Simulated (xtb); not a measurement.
xtb input (GFN2-xTB):

```bash
xtb mol.xyz --gfn 2 --ohess tight --chrg 0 --uhf 1
```
mol.xyz:
```
6

C      0.08614175     0.34001634     0.10237417
N      0.03481310    -1.08995154     0.10321774
H     -0.89282894     0.82479179     0.14198546
H     -0.47741137    -1.47121162    -0.68013288
H      0.59764483     0.66393393     1.02452787
H      0.59407934     0.72500466    -0.72676032
```

Output:

```
-----------------------------------------------------------
     |                   =====================                   |
     |                           x T B                           |
     |                   =====================                   |
     |                         S. Grimme                         |
     |          Mulliken Center for Theoretical Chemistry        |
     |                    University of Bonn                     |
      -----------------------------------------------------------

   xtb is free software: you can redistribute it and/or modify it under
   the terms of the GNU Lesser General Public License as published by
   the Free Software Foundation, either version 3 of the License, or
   (at your option) any later version.

   xtb is distributed in the hope that it will be useful,
   but WITHOUT ANY WARRANTY; without even the implied warranty of
   MERCHANTABILITY or FITNESS FOR A PARTICULAR PURPOSE.  See the
   GNU Lesser General Public License for more details.

   Cite this work as:
   * C. Bannwarth, E. Caldeweyher, S. Ehlert, A. Hansen, P. Pracht,
     J. Seibert, S. Spicher, S. Grimme, WIREs Comput. Mol. Sci., 2020, 11,
     e01493. DOI: 10.1002/wcms.1493

   for GFN2-xTB:
   * C. Bannwarth, S. Ehlert and S. Grimme., J. Chem. Theory Comput., 2019,
     15, 1652-1671. DOI: 10.1021/acs.jctc.8b01176
   for GFN1-xTB:
   * S. Grimme, C. Bannwarth, P. Shushkov, J. Chem. Theory Comput., 2017,
     13, 1989-2009. DOI: 10.1021/acs.jctc.7b00118
   for GFN0-xTB:
   * P. Pracht, E. Caldeweyher, S. Ehlert, S. Grimme, ChemRxiv, 2019, preprint.
     DOI: 10.26434/chemrxiv.8326202.v1
   for GFN-FF:
   * S. Spicher and S. Grimme, Angew. Chem. Int. Ed., 2020, 59, 15665-15673.
     DOI: 10.1002/anie.202004239

   for ALPB and GBSA implicit solvation:
   * S. Ehlert, M. Stahn, S. Spicher, S. Grimme, J. Chem. Theory Comput.,
     2021, 17, 4250-4261. DOI: 10.1021/acs.jctc.1c00471

   for ddCOSMO and CPCM-X implicit solvation:
   * M. Stahn, S. Ehlert, S. Grimme, J. Phys. Chem. A,
     2023, XX, XXXX-XXXX. DOI: 10.1021/acs.jpca.3c04382

   for DFT-D4:
   * E. Caldeweyher, C. Bannwarth and S. Grimme, J. Chem. Phys., 2017,
     147, 034112. DOI: 10.1063/1.4993215
   * E. Caldeweyher, S. Ehlert, A. Hansen, H. Neugebauer, S. Spicher,
     C. Bannwarth and S. Grimme, J. Chem. Phys., 2019, 150, 154122.
     DOI: 10.1063/1.5090222
   * E. Caldeweyher, J.-M. Mewes, S. Ehlert and S. Grimme, Phys. Chem. Chem. Phys.
     2020, 22, 8499-8512. DOI: 10.1039/D0CP00502A

   for sTDA-xTB:
   * S. Grimme and C. Bannwarth, J. Chem. Phys., 2016, 145, 054103.
     DOI: 10.1063/1.4959605

   in the mass-spec context:
   * V. Asgeirsson, C. Bauer and S. Grimme, Chem. Sci., 2017, 8, 4879.
[...]

           -------------------------------------------------
          |                Geometry Summary                 |
           -------------------------------------------------

      molecular mass/u    :       30.0492021
   center of mass at/Å    :        0.0436356      -0.3465885       0.1058236
  moments of inertia/u·Å² :        0.3994601E+01   0.1897371E+02   0.1991067E+02
rotational constants/cm⁻¹ :        0.4220104E+01   0.8884730E+00   0.8466630E+00

 * 4 selected distances

     #   Z          #   Z                                           value/Å
     1   6 C        2   7 N                                       1.3940251 (max)
     1   6 C        3   1 H                                       1.1037908
     1   6 C        5   1 H                                       1.0910925 (min)
     1   6 C        6   1 H                                       1.1042223

 * 2 distinct bonds (by element types)

   Z      Z             #   av. dist./Å        max./Å        min./Å
   1 H    6 C           3     1.0997019     1.1042223     1.0910925
   6 C    7 N           1     1.3940251     1.3940251     1.3940251

           -------------------------------------------------
          |               Frequency Printout                |
           -------------------------------------------------
 projected vibrational frequencies (cm⁻¹)
eigval :       -0.00    -0.00    -0.00     0.00     0.00     0.00
eigval :      121.97   920.41   990.36  1170.80  1295.87  1337.41
eigval :     1418.88  1450.33  2778.45  2827.43  2993.53  3313.35
 reduced masses (amu)
   1:  6.28   2: 10.71   3: 10.55   4: 11.24   5:  9.19   6:  5.65   7:  2.72   8:  2.93
   9:  1.90  10: 12.15  11:  4.21  12:  2.01  13:  1.63  14:  2.09  15:  1.88  16:  1.47
  17:  1.67  18:  1.85
 IR intensities (km·mol⁻¹)
   1: 13.62   2:  8.86   3:  1.05   4:  1.64   5:  0.44   6: 27.14   7: 20.14   8: 10.10
   9: 25.93  10:  0.33  11: 20.10  12: 20.82  13: 10.20  14: 14.13  15: 11.56  16: 19.60
  17: 28.92  18: 31.57
 Raman intensities (Ä⁴*amu⁻¹)
   1:  0.00   2:  0.00   3:  0.00   4:  0.00   5:  0.00   6:  0.00   7:  0.00   8:  0.00
   9:  0.00  10:  0.00  11:  0.00  12:  0.00  13:  0.00  14:  0.00  15:  0.00  16:  0.00
  17:  0.00  18:  0.00
 output can be read by thermo (or use thermo option).
 writing <g98.out> molden fake output.
 recommended (thermochemical) frequency scaling factor: 1.0
           -------------------------------------------------
          |             Thermodynamic Functions             |
           -------------------------------------------------

cs  symmetry found (for desy threshold:  0.10E+00) used in thermo

          ...................................................
          :                      SETUP                      :
          :.................................................:
          :  # frequencies                          12      :
Note: The following floating-point exceptions are signalling: IEEE_DENORMAL
normal termination of xtb
          :  # imaginary freq.                       0      :
          :  linear?                             false      :
          :  only rotor calc.                    false      :
          :  symmetry                               cs      :
          :  rotational number                       1      :
          :  scaling factor                  1.0000000      :
          :  rotor cutoff                   50.0000000 cm⁻¹ :
          :  imag. cutoff                  -20.0000000 cm⁻¹ :
          :.................................................:

    mode    ω/cm⁻¹     T·S(HO)/kcal·mol⁻¹    T·S(FR)/kcal·mol⁻¹   T·S(vib)
   ------------------------------------------------------------------------
       1    121.97    -0.91501 ( 97.25%)    -0.78953 (  2.75%)    -0.91157
   ------------------------------------------------------------------------

   temp. (K)  partition function   enthalpy   heat capacity  entropy
                                   cal/mol     cal/K/mol   cal/K/mol   J/K/mol
 298.15  VIB   2.31                  523.622      3.461      3.412
         ROT  0.297E+04              888.752      2.981     18.870
         INT  0.687E+04             1412.374      6.442     22.282
         TR   0.159E+27             1481.254      4.968     36.118
         TOT                        2893.6281    11.4099    58.4002   244.3464

       T/K    H(0)-H(T)+PV         H(T)/Eh          T*S/Eh         G(T)/Eh
   ------------------------------------------------------------------------
    298.15    0.461129E-02    0.515844E-01    0.277478E-01    0.238366E-01
   ------------------------------------------------------------------------

         :::::::::::::::::::::::::::::::::::::::::::::::::::::
         ::                  THERMODYNAMIC                  ::
         :::::::::::::::::::::::::::::::::::::::::::::::::::::
         :: total free energy          -6.970937776267 Eh   ::
         ::.................................................::
         :: total energy               -6.994774343237 Eh   ::
         :: zero point energy           0.046973093121 Eh   ::
         :: G(RRHO) w/o ZPVE           -0.023136526151 Eh   ::
         :: G(RRHO) contrib.            0.023836566970 Eh   ::
         :::::::::::::::::::::::::::::::::::::::::::::::::::::

optimized geometry written to: xtbopt.xyz

           -------------------------------------------------
          | TOTAL ENERGY               -6.994774343237 Eh   |
          | TOTAL ENTHALPY             -6.943189960236 Eh   |
          | TOTAL FREE ENERGY          -6.970937776267 Eh   |
          | GRADIENT NORM               0.000149350376 Eh/α |
          | HOMO-LUMO GAP              12.804469561805 eV   |
           -------------------------------------------------

------------------------------------------------------------------------
------------------------------------------------------------------------
 total:
 SCF:
 ANC optimizer:
 analytical hessian:
```
